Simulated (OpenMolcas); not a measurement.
# P2 (diphosphorus): HF/6-31G(d) (Cartesian functions)

Wanted: an optimisation with harmonic vibrations of P2 (diphosphorus). 

Program for the calculation: OpenMolcas 26.06.

**Experimental background.**

From Huber and Herzberg, Constants of Diatomic Molecules, for the gas: harmonic wavenumber 780.77 cm⁻¹.

The results are compared with them further down.

## (1) The molecule

P2 has 2 atoms, charge 0, and is taken as a singlet. As SMILES, `P#P`. The bond length is the measured one. The run starts from this shape.

Bond lengths: P1–P2 1.893 Å.

## (2) An optimisation with harmonic vibrations at HF/6-31G(d) (Cartesian functions)

Contents of geom.xyz:

```xyz
2

P      0.000000     0.000000     0.000000
P      0.000000     0.000000     1.893400
```

Contents of mol.inp:

```
>>> EXPORT MOLCAS_PRINT=2
&GATEWAY
BASLIB=$CurrDir
COORD=geom.xyz
BASIS=6-31Gs
GROUP=NoSym
>>> EXPORT MOLCAS_MAXITER=50
>>> Do While
&SEWARD
&SCF
PRORBITALS=0
&SLAPAF
>>> EndDo
>>> COPY $Project.Opt.xyz $CurrDir/final.xyz
>>> COPY $Project.slapaf.h5 $CurrDir/final.slapaf.h5
&MCKINLEY
&MCLR
THERMOCHEMISTRY
2
1.0
298.15
End of PT
```

The basis set 6-31G* is read from a file made from the Basis Set Exchange's data (not shown).

Run with:

```sh
$ export MOLCAS_MEM=1860
$ pymolcas mol.inp > mol.log
```

Standard output:

```text
--- Start Module: gateway ---

                                              &GATEWAY

                       available to each process: 1.9 GB of memory, 1 thread

 Basis Set     1 Label: P.6-31GS
 Basis set is read from library:.
 basistype.tbl is not found

++    Symmetry information:
      ---------------------

                    Character Table for C1

                             E
                    a        1  x, y, xy, Rz, z, xz, Ry, yz, Rx, I
--

++    Basis set information:
      ----------------------

      Basis set label: P.6-31GS.........

      Electronic valence basis set:
      ------------------
      Associated Effective Charge  15.000000 au
      Associated Actual Charge     15.000000 au
      Nuclear Model: Point charge

      Shell  nPrim  nBasis  Cartesian Spherical Contaminant
         s      16       4        X
         p      10       3        X
         d       1       1        X
--

++    Molecular structure info:
      -------------------------

                    ************************************************
                    **** Cartesian Coordinates / bohr, angstrom ****
                    ************************************************

     Center  Label                x              y              z                     x              y              z
        1      P1               0.000000       0.000000       0.000000              0.000000       0.000000       0.000000
        2      P2               0.000000       0.000000       3.578007              0.000000       0.000000       1.893400
--

            Nuclear Potential Energy             62.88416202 au

--- Stop Module: gateway /rc=_RC_ALL_IS_WELL_ ---

>>> EXPORT MOLCAS_MAXITER = 50

--- Start Module: seward ---

                                              &SEWARD

                       available to each process: 1.9 GB of memory, 1 thread

               SEWARD will generate:
                  Multipole Moment integrals up to order  2
                  Kinetic Energy integrals
                  Nuclear Attraction integrals (point charge)
                  One-Electron Hamiltonian integrals
                  Velocity integrals
                  Orbital angular momentum around (  0.0000   0.0000   1.7890 )
                  Velocity quadrupole around (  0.0000   0.0000   1.7890 )
                  Two-Electron Repulsion integrals

                   Integrals are discarded if absolute value <: 1.00E-14
                   Integral cutoff threshold is set to       <: 1.00E-16

            Nuclear Potential Energy             62.88416202 au

      Basis set specifications :
      Symmetry species         a
      Basis functions           38

--- Stop Module: seward /rc=_RC_ALL_IS_WELL_ ---
--- Module seward spent 1 second ---

--- Start Module: scf ---

                                                &SCF

                       available to each process: 1.9 GB of memory, 1 thread

++    Input section:
      --------------

      Header of the integral files:

      Cartesian coordinates in angstrom:
      -----------------------------------------------------
      No.  Label        X            Y            Z
      -----------------------------------------------------
       1   P1         0.00000000   0.00000000   0.00000000
       2   P2         0.00000000   0.00000000   1.89340000
      -----------------------------------------------------
      Nuclear repulsion energy =   62.88416202
--

++    Orbital specifications:
      -----------------------

      Symmetry species               1
                                     a
      Frozen orbitals                0
      Occupied orbitals             15
      Secondary orbitals            23
      Deleted orbitals               0
      Total number of orbitals      38
      Number of basis functions     38
--

      Molecular charge                           0.000

++    Optimization specifications:
      ----------------------------

      SCF Algorithm: Conventional
      Minimized density differences are used
      Number of density matrices in core                 5
      Maximum number of NDDO SCF iterations            400
      Maximum number of HF SCF iterations              400
      Threshold for SCF energy change             1.00E-09
      Threshold for density matrix                1.00E-04
      Threshold for Fock matrix                   1.50E-04
      Threshold for linear dependence             1.00E-09
      Threshold at which DIIS is turned on        1.50E-01
      Maximum depth in the DIIS procedure                5
      Maximum depth in the BFGS Hessian update          30
      Threshold at which QNR/C2DIIS is turned on  7.50E-02
      Threshold for Norm(delta) (QNR/C2DIIS)      1.00E-03
      All orbitals punched on: SCFORB
--

      Input vectors read from INPORB
      Orbital file label: *Guess orbitals

++ Convergence information
                                   SCF        iterations: Energy and convergence statistics

[... 12 lines left out ...]
       Convergence after   9 Iterations
[... 4 lines left out ...]
 *                                                       Final Results                                                       *
[... 109 lines left out ...]
 Convergence test a la Schlegel.
[... 1 line left out ...]
 Convergence criterion on step/parameter<=: 3.0E-04
[... 18 lines left out ...]
  force constant weighted redundant internal coordinates.
[... 21 lines left out ...]
       +  Value      Threshold Converged? +  Value      Threshold Converged? +
[... 69 lines left out ...]
Iter      Energy       Change     Norm      Max    Element    Max     Element     Final Energy Update Update   Index
[... 12 lines left out ...]
 Convergence not reached yet!
[... 54 lines left out ...]
       +  Value      Threshold Converged? +  Value      Threshold Converged? +
[... 14 lines left out ...]
  Geometrical information of the final structure
[... 6 lines left out ...]
 * Nuclear coordinates of the final structure / bohr     *
[... 69 lines left out ...]
      Nuclear repulsion energy =   64.03193153
[... 40 lines left out ...]
                                   SCF        iterations: Energy and convergence statistics
[... 10 lines left out ...]
 *                                             SCF/KS-DFT Program, Final results                                             *
[... 37 lines left out ...]
      Dipole Moment (debye):
[... 18 lines left out ...]
>>> COPY mol.slapaf.h5 final.slapaf.h5
[... 33 lines left out ...]
     Convergence threshold=               1.0000E-04
[... 43 lines left out ...]
      Perturbation no:    2 converged in    4 steps.
[... 16 lines left out ...]
      Perturbation no:    4 converged in    4 steps.
[... 16 lines left out ...]
      Perturbation no:    6 converged in    5 steps.
[... 15 lines left out ...]
      Perturbation no:    8 converged in    4 steps.
[... 108 lines left out ...]
 Thermal contributions to INTERNAL ENERGY:
[... 55 lines left out ...]
 Thermal contributions to INTERNAL ENERGY:
[... 55 lines left out ...]
 Thermal contributions to INTERNAL ENERGY:
[... 55 lines left out ...]
 Thermal contributions to INTERNAL ENERGY:
[... 61 lines left out ...]
     Convergence threshold=               1.0000E-04
[... 43 lines left out ...]
      Perturbation no:    2 converged in    4 steps.
[... 16 lines left out ...]
      Perturbation no:    4 converged in    4 steps.
[... 1 line left out ...]
 Process perturbation number                     5
        Iteration         Delta     Res(kappa) Res(CI)
            1          0.0012573   0.1055929   0.0000000   0.0000000   0.0033633
            2          0.0000357   0.0228654   0.0000000   0.0000000   0.0000955
            3          0.0000009   0.0027053   0.0000000   0.0000000   0.0000025
            4          0.0000000   0.0005162   0.0000000   0.0000000   0.0000001
      Perturbation no:    5 converged in    4 steps.

 Process perturbation number                     6
        Iteration         Delta     Res(kappa) Res(CI)
            1          0.0095851   0.6928250   0.0000000   0.0000000   0.0868667
            2          0.0001915   0.0945434   0.0000000   0.0000000   0.0017354
            3          0.0000046   0.0171394   0.0000000   0.0000000   0.0000414
            4          0.0000001   0.0025416   0.0000000   0.0000000   0.0000011
            5          0.0000000   0.0003797   0.0000000   0.0000000   0.0000000
      Perturbation no:    6 converged in    5 steps.

 Process perturbation number                     7
        Iteration         Delta     Res(kappa) Res(CI)
            1          0.0309018   2.0212063   0.0000000   0.0000000   0.8939004
            2          0.0000772   0.1164438   0.0000000   0.0000000   0.0022321
            3          0.0000006   0.0083132   0.0000000   0.0000000   0.0000181
            4          0.0000000   0.0007797   0.0000000   0.0000000   0.0000001
      Perturbation no:    7 converged in    4 steps.

 Process perturbation number                     8
        Iteration         Delta     Res(kappa) Res(CI)
            1          0.0309018   2.0212063   0.0000000   0.0000000   0.8939004
            2          0.0000772   0.1164438   0.0000000   0.0000000   0.0022321
            3          0.0000006   0.0083132   0.0000000   0.0000000   0.0000181
            4          0.0000000   0.0007797   0.0000000   0.0000000   0.0000001
      Perturbation no:    8 converged in    4 steps.

 Process perturbation number                     9
        Iteration         Delta     Res(kappa) Res(CI)
            1          0.0942540   6.0199109   0.0000000   0.0000000  10.1556805
            2          0.0027774   1.1585471   0.0000000   0.0000000   0.2992620
            3          0.0001084   0.2498899   0.0000000   0.0000000   0.0116826
            4          0.0000048   0.0631459   0.0000000   0.0000000   0.0005207
            5          0.0000000   0.0041057   0.0000000   0.0000000   0.0000017
            6          0.0000000   0.0002271   0.0000000   0.0000000   0.0000000
      Perturbation no:    9 converged in    6 steps.

      ************************************
      * Harmonic frequencies in cm-1     *
      * Intensities in km/mole           *
      * No correction due to curvilinear *
      * representations has been done    *
      ************************************

    Symmetry a
   ==============

                        1         2         3         4         5         6

     Frequency:        i0.80     i0.80     i0.00      0.00      0.00    907.81

     Intensity:    3.705E-25 2.041E-25 2.577E-26 2.423E-26 2.349E-26 3.553E-26
[... 7 lines of this table left out ...]
     P2         z    0.00000  -0.00000   0.00000   0.00000   0.70711  -0.70711

++ Principal components of the normal modes
   ----------------------------------------

   (Only contributions larger than 0.50 times the maximum are printed)

      Mode      1
        Frequency:           i0.80 cm-1
      ---------------------------------
        Ryz                     -1.0000
      ---------------------------------

      Mode      2
        Frequency:           i0.80 cm-1
      ---------------------------------
        Rzx                     -1.0000
      ---------------------------------

      Mode      3
        Frequency:           i0.00 cm-1
      ---------------------------------
        Tx                      -1.0000
      ---------------------------------

      Mode      4
        Frequency:            0.00 cm-1
      ---------------------------------
        Ty                      -1.0000
      ---------------------------------

      Mode      5
        Frequency:            0.00 cm-1
      ---------------------------------
        Tz                       1.0000
      ---------------------------------

      Mode      6
        Frequency:          907.81 cm-1
      ---------------------------------
        Bond P2 P1              -1.0000
      ---------------------------------
--

++ Thermochemistry

 *********************
 *                   *
 *  THERMOCHEMISTRY  *
 *                   *
 *********************

 Mass-centered Coordinates (angstrom):
 ********************************************************
 Label        X           Y           Z          Mass
 --------------------------------------------------------
 P1         0.000000    0.000000   -0.929730     30.97376
 P2         0.000000    0.000000    0.929730     30.97376
 --------------------------------------------------------
 Molecular mass:   61.947524
 Rotational Constants (cm-1):    0.3148    0.3148
 Rotational Constants (GHz) :    9.4380    9.4380
 Rotational temperatures (K):    0.4530    0.4530
 Rotational Symmetry factor:  2
 Vibrational temperature (K):
   1306.14
 Number of trans. and rot. degrees of freedom:  5
 ZPVE                 1.298 kcal/mol      0.002068 au.
 ZPVE corrected energy                 -681.422467 au.

 *****************************************************
 Temperature =   298.15 kelvin, Pressure =   1.00 atm
 -----------------------------------------------------
 Molecular Partition Function and Molar Entropy:
                        q/V (M**-3)    S(kcal/mol*K)
 Electronic            1.000000E+00        0.000
 Translational         1.491724E+28       38.291
 Rotational            3.291190E+02       13.506
 Vibrational           1.132897E-01        0.135
 TOTAL                 5.562011E+29       51.932

 Thermal contributions to INTERNAL ENERGY:
 Electronic           0.000 kcal/mol      0.000000 au.
 Translational        0.889 kcal/mol      0.001416 au.
 Rotational           0.592 kcal/mol      0.000944 au.
 Vibrational          1.331 kcal/mol      0.002121 au.
 TOTAL                2.812 kcal/mol      0.004481 au.

 Thermal contributions to
 ENTHALPY             3.404 kcal/mol      0.005425 au.
 GIBBS FREE ENERGY  -12.079 kcal/mol     -0.019249 au.

 Sum of energy and thermal contributions
 INTERNAL ENERGY                       -681.420054 au.
 ENTHALPY                              -681.419109 au.
 GIBBS FREE ENERGY                     -681.443784 au.
 -----------------------------------------------------
--

 ************************************
 *       Polarizabilities           *
 ************************************

       21.6995567895196011
        0.0000000000000042     21.6995567895195514
       -0.0000000000000101     -0.0000000000000105     66.6481948332971399

++    Isotopic shifts:
      ----------------

 ****************************************
 * Isotope shifted frequencies in cm-1  *
 ****************************************

  Single substitutions:
  -----------------------

  Full substitutions:
  -----------------------

--

      The response parameters are written to the file RESP.
--- Stop Module: mclr /rc=_RC_ALL_IS_WELL_ ---

.##################.
.# Happy landing! #.
.##################.

    Timing: Wall=12.76 User=10.22 System=2.14
```

It took 13 s on 1 thread of Intel Xeon Platinum 8259CL at 2.50GHz (Skylake/Cascade Lake), shared host; peak memory 0.41 GiB.

## (3) Summary of results

At HF/6-31G* (Cartesian functions):

| quantity | value |
| --- | --- |
| total energy | -681.42453 Eh |
| dipole moment | 0.00 D |
| HOMO energy | -10.27 eV |
| LUMO energy | 0.67 eV |
| HOMO–LUMO gap | 10.94 eV |
| harmonic wavenumber | 908 cm⁻¹ |
| zero-point energy | 5.4 kJ/mol |
| ideal-gas entropy at 298.15 K and 1 atm (symmetry number 2 as used) | 51.9 cal/(mol K) |

What this shows: At the final geometry: Bond lengths: P1–P2 1.859 Å. The one mode is real, so the shape is a minimum at this level. Experiment gives 781 cm⁻¹ for the harmonic wavenumber (Huber and Herzberg, Constants of Diatomic Molecules), so the computed value is 127 cm⁻¹ (16 %) too high.
